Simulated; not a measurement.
# BH₃ (triplet): correlated methods under varied settings at distance B1–H4 = 1.567 Å

Aim: run BH₃ (triplet) at one geometry under a spread of methods and options, and see what each costs and gives.

Computed with an electronic-structure code, Gaussian basis. Level: the settings change from run to run.

18 further runs of the same task are left out: 14 that didn't finish, 4 set aside as unsound or not needed.

### 1 The geometry

The geometry derives from a PBE0/def2-TZVP stationary point (not a proven minimum). One bond is set to the value named and the two fragments are kept rigid.

4 atoms, charge 0, spin multiplicity 3.

Atoms are counted from 1 here; the program's logs count them from 0.

Bond lengths: B1–H2 1.281 Å, B1–H3 1.186 Å. Angles: H2–B1–H3 117.7°.

### 2 CISDT/cc-pVDZ

in.yaml

```yaml
crystal:
  periodic: [false, false, false]
  atoms:
    - {symbol: B, position_ang: [-0.121822, 0.008781, 0.106640]}
    - {symbol: H, position_ang: [0.304488, 0.547859, -0.974299]}
    - {symbol: H, position_ang: [0.602557, 0.008725, 1.046210]}
    - {symbol: H, position_ang: [0.399595, -0.650770, -1.215709]}
basis:
  gaussian: {orbitals: cc-pVDZ}
magnetization: {spin_polarized: false, initial_magnetization: 2}
hamiltonian: {pseudopotentials: {relativity: scalar}}
correlation: {active_space: {ras: {orbitals: [2, 2, 24], electrons: 6, max_holes: 3, max_particles: 3}, fixed_orbitals: true}}
```

The run is started by

```console
$ dft run in.yaml --threads 1 --pin off --events-out ev --progress --plain --max-ram 2393MiB
```

The program printed:

```text
Functional definition: HF
  name "HF"
  cite "Fock, Z. Phys. 61, 126 (1930) doi:10.1007/BF01340294"
  parent pbe
  exchange = exact_x
  correlation = 0
264 factors; integrals over basis functions are off by at most 9.6e-4 eV
mean field evaluation 1: about -713.4369 eV, gradient 9.6e0 eV
mean field evaluation 2: about -713.4376 eV, gradient 9.6e0 eV
mean field evaluation 4: about -714.3178 eV, gradient 4.9e-1 eV
mean field evaluation 8: about -714.3215 eV, gradient 1.4e-3 eV
mean field -714.32149084 eV, -26.2508306039 hartree, gradient 3.0e-6 eV, S^2 2.000000; 0 other end points of the search recorded, 0 dependent functions left out
reference -714.32149084 eV, -26.2508306039 hartree; 5, 3 occupied and 24, 26 virtual orbitals, 264 factors
state -717.35160260 eV, -26.3621851570 hartree
Total energy: -717.35160260 eV, -26.3621851570 hartree
Relativity: scalar
```

Wall time 0.96 s (1 thread of Arm Neoverse V2, shared host).

From the report: 337,808 determinants.

### 3 CISDTQ/6-31G

in.yaml

```yaml
crystal:
  periodic: [false, false, false]
  atoms:
    - {symbol: B, position_ang: [-0.121822, 0.008781, 0.106640]}
    - {symbol: H, position_ang: [0.304488, 0.547859, -0.974299]}
    - {symbol: H, position_ang: [0.602557, 0.008725, 1.046210]}
    - {symbol: H, position_ang: [0.399595, -0.650770, -1.215709]}
basis:
  gaussian: {orbitals: 6-31G}
magnetization: {spin_polarized: false, initial_magnetization: 2}
correlation: {active_space: {ras: {orbitals: [2, 2, 10], electrons: 6, max_holes: 4, max_particles: 4}, fixed_orbitals: true}}
```

Launched as before.

The program printed:

```text
Functional definition: HF
  name "HF"
  cite "Fock, Z. Phys. 61, 126 (1930) doi:10.1007/BF01340294"
  parent pbe
  exchange = exact_x
  correlation = 0
222 factors; integrals over basis functions are off by at most 6.2e-4 eV
mean field evaluation 1: about -712.6502 eV, gradient 9.2e0 eV
mean field evaluation 2: about -712.6502 eV, gradient 9.2e0 eV
mean field evaluation 4: about -713.4736 eV, gradient 4.3e-1 eV
mean field evaluation 8: about -713.4770 eV, gradient 2.1e-3 eV
mean field -713.47695247 eV, -26.2197943911 hartree, gradient 4.9e-6 eV, S^2 2.000000; 0 other end points of the search recorded, 0 dependent functions left out
reference -713.47695247 eV, -26.2197943911 hartree; 5, 3 occupied and 10, 12 virtual orbitals, 222 factors
state -715.46254704 eV, -26.2927636457 hartree
Total energy: -715.46254704 eV, -26.2927636457 hartree
```

Run time: 0.27 s. Hardware: 1 thread of Arm Neoverse V2, shared host.

From the report: 74,896 determinants.

### 4 MP2 on UHF/6-31G*

in.yaml

```yaml
crystal:
  periodic: [false, false, false]
  atoms:
    - {symbol: B, position_ang: [-0.121822, 0.008781, 0.106640]}
    - {symbol: H, position_ang: [0.304488, 0.547859, -0.974299]}
    - {symbol: H, position_ang: [0.602557, 0.008725, 1.046210]}
    - {symbol: H, position_ang: [0.399595, -0.650770, -1.215709]}
basis:
  gaussian: {orbitals: "6-31G*"}
magnetization: {spin_polarized: true, initial_magnetization: 2}
hamiltonian: {pseudopotentials: {relativity: none}}
correlation: {method: mp2, electrons: valence}
accuracy: high
```

Same command.

The program printed:

```text
Functional definition: HF
  name "HF"
  cite "Fock, Z. Phys. 61, 126 (1930) doi:10.1007/BF01340294"
  parent pbe
  exchange = exact_x
  correlation = 0
417 factors; integrals over basis functions are off by at most 2.6e-9 eV
mean field evaluation 1: about -713.0722 eV, gradient 8.1e0 eV
mean field evaluation 2: about -713.0744 eV, gradient 8.1e0 eV
mean field evaluation 4: about -713.9022 eV, gradient 9.4e-1 eV
mean field evaluation 8: about -713.9280 eV, gradient 2.5e-3 eV
mean field -713.92803550 eV, -26.2363713870 hartree, gradient 2.9e-8 eV, S^2 2.010851; 0 other end points of the search recorded, 0 dependent functions left out
1 core orbitals not correlated: weight in the atoms' cores, before any rotation towards them, 1.000 or more for the frozen orbitals, at most 0.000 for the correlated occupied ones
reference -713.92803550 eV, -26.2363713870 hartree; 4, 2 occupied and 16, 18 virtual orbitals, 417 factors
second order -1.79300943 eV of doubles, -0.00000000 eV of singles
Total energy: -715.72104493 eV, -26.3022632681 hartree
```

Run time: 0.12 s. Hardware: 1 thread of Arm Neoverse V2, shared host.

From the report: ⟨S²⟩ of the determinant 2.011 (pure triplet: 2.00).

### 5 MRCISD+Q(relaxed)(4,6)/6-31G*

Changes to in.yaml since step 4:

```diff
@@ -9,5 +9,4 @@
   gaussian: {orbitals: "6-31G*"}
-magnetization: {spin_polarized: true, initial_magnetization: 2}
+magnetization: {spin_polarized: false, initial_magnetization: 2}
 hamiltonian: {pseudopotentials: {relativity: none}}
-correlation: {method: mp2, electrons: valence}
-accuracy: high
+correlation: {method: fic_mrcisd_q_relaxed, electrons: outside_noble_gas, active_space: {window: {electrons: 4, orbitals: 6}, states: [{multiplicity: 3, weights: [0.5, 0.5]}, {multiplicity: 5, weights: [1]}]}}
```

Launched as before.

The program printed (excerpt; [...] marks lines left out):

```text
Functional definition: HF
  name "HF"
  cite "Fock, Z. Phys. 61, 126 (1930) doi:10.1007/BF01340294"
  parent pbe
[...]
396 factors; integrals over basis functions are off by at most 1.1e-7 eV
[...]
mean field -713.84658814 eV, -26.2333782517 hartree, gradient 9.3e-6 eV, S^2 2.000000; 0 other end points of the search recorded, 0 dependent functions left out
reference -713.84658814 eV, -26.2333782517 hartree; 5, 3 occupied and 16, 18 virtual orbitals, 396 factors
state -714.18174912 eV, -26.2456951903 hartree
state -709.56694260 eV, -26.0761041788 hartree
contracted CI cycle   1: correlation 0.00000000 eV, 0.0000000000 hartree, residual 1.05e1 eV
contracted CI cycle   2: correlation -1.89770203 eV, -0.0697392632 hartree, residual 2.54e0 eV
contracted CI cycle   3: correlation -2.04142812 eV, -0.0750210998 hartree, residual 1.11e0 eV
[...]
contracted CI cycle   5: correlation -1.98690997 eV, -0.0730175948 hartree, residual 3.83e-1 eV
contracted CI cycle   6: correlation -1.99081761 eV, -0.0731611977 hartree, residual 1.61e-1 eV
contracted CI cycle   7: correlation -1.99138654 eV, -0.0731821054 hartree, residual 6.44e-2 eV
contracted CI cycle   8: correlation -1.99149621 eV, -0.0731861360 hartree, residual 3.13e-2 eV
contracted CI cycle   9: correlation -1.99152271 eV, -0.0731871095 hartree, residual 1.42e-2 eV
contracted CI cycle  10: correlation -1.99152863 eV, -0.0731873274 hartree, residual 6.93e-3 eV
contracted CI cycle  11: correlation -1.99153002 eV, -0.0731873784 hartree, residual 3.61e-3 eV
contracted CI cycle  12: correlation -1.99153044 eV, -0.0731873939 hartree, residual 1.89e-3 eV
contracted CI cycle  13: correlation -1.99153054 eV, -0.0731873975 hartree, residual 8.50e-4 eV
state -705.88041658 eV, -25.9406268465 hartree; corrected -708.08164030 eV, -26.0215203262 hartree
Total energy: -711.06149622 eV, -26.1310280114 hartree
```

Run time: 1.4 s. Hardware: 1 thread of Arm Neoverse V2, shared host.

From the report: 225 determinants; active occupations (of the averaged states) 1.47, 1.00, 0.76, 0.75, 0.01, 0.00.

### 6 NEVPT2(4,9)/6-31++G**

in.yaml

```yaml
crystal:
  periodic: [false, false, false]
  atoms:
    - {symbol: B, position_ang: [-0.121822, 0.008781, 0.106640]}
    - {symbol: H, position_ang: [0.304488, 0.547859, -0.974299]}
    - {symbol: H, position_ang: [0.602557, 0.008725, 1.046210]}
    - {symbol: H, position_ang: [0.399595, -0.650770, -1.215709]}
basis:
  gaussian: {orbitals: "6-31++G**", point_charges: [{charge: 1.00, position_ang: [5.339, 0.700, -0.446]}]}
magnetization: {spin_polarized: false, initial_magnetization: 2}
hamiltonian: {pseudopotentials: {relativity: scalar}}
correlation: {method: sc_nevpt2, electrons: all, active_space: {window: {electrons: 4, orbitals: 9}}}
output: {forces: true}
```

Same command.

The program printed (excerpt; [...] marks lines left out):

```text
Functional definition: HF
  name "HF"
  cite "Fock, Z. Phys. 61, 126 (1930) doi:10.1007/BF01340294"
  parent pbe
[...]
340 factors; integrals over basis functions are off by at most 8.3e-4 eV
[...]
mean field -714.24764539 eV, -26.2481168335 hartree, gradient 6.9e-6 eV, S^2 2.000000; 0 other end points of the search recorded, 0 dependent functions left out
reference -714.24764539 eV, -26.2481168335 hartree; 5, 3 occupied and 32, 34 virtual orbitals, 340 factors
state -715.52996029 eV, -26.2952410371 hartree
state -715.52996029 eV, -26.2952410371 hartree; corrected -716.91951252 eV, -26.3463061395 hartree
state -715.52543806 eV, -26.2950748482 hartree
state -715.52543806 eV, -26.2950748482 hartree; corrected -716.88469029 eV, -26.3450264462 hartree
state -715.52996029 eV, -26.2952410371 hartree; corrected -716.91951252 eV, -26.3463061395 hartree
[...]
Total energy: -716.91951252 eV, -26.3463061395 hartree
Relativity: scalar
Atom 0 at    -0.121822     0.008781     0.106640 Å, force     0.660942    -0.455832    -1.529370 eV/Å
Atom 1 at     0.304488     0.547859    -0.974299 Å, force    -0.167847    -0.292680     0.111229 eV/Å
Atom 2 at     0.602557     0.008725     1.046210 Å, force     0.003979    -0.134724    -0.195563 eV/Å
Atom 3 at     0.399595    -0.650770    -1.215709 Å, force    -0.502046     0.882040     1.593635 eV/Å
Dipole moment:     0.080825     0.013226    -0.172513 e Å
```

Run time: 7.5 s. Hardware: 1 thread of Arm Neoverse V2, shared host.

From the report: 1,296 determinants; active occupations 1.96, 1.00, 0.99, 0.02, 0.02, 0.01, 0.00, 0.00, 0.00.

### 7 The runs in one table

| level | correlated | functions | energy (eV) | time |
| --- | --- | --- | --- | --- |
| CISDT/cc-pVDZ (relativity set) | outside noble gas | 29 | -717.3516 | 0.96 s |
| CISDTQ/6-31G | outside noble gas | 15 | -715.4625 | 0.27 s |
| MP2 on UHF/6-31G* | valence | 21 | -715.7210 | 0.12 s |
| MRCISD+Q(relaxed)(4,6)/6-31G* (mean of several states) | outside noble gas | 21 | -711.0615 | 1.4 s |
| NEVPT2(4,9)/6-31++G** (beside a point charge, relativity set) | all | 37 | -716.9195 | 7.5 s |

### 8 Results

| quantity | value |
| --- | --- |
| runs | 5 |
| quickest | MP2 on UHF/6-31G*, 0.12 s |
| slowest | NEVPT2(4,9)/6-31++G** (beside a point charge, relativity set), 7.5 s |

What this shows: Total energies in different bases, with other cores or another treatment of relativity can't be set against each other. NEVPT2(4,9)/6-31++G** (beside a point charge, relativity set) took 63 times as long as MP2 on UHF/6-31G*; the jobs differ in more than the method.
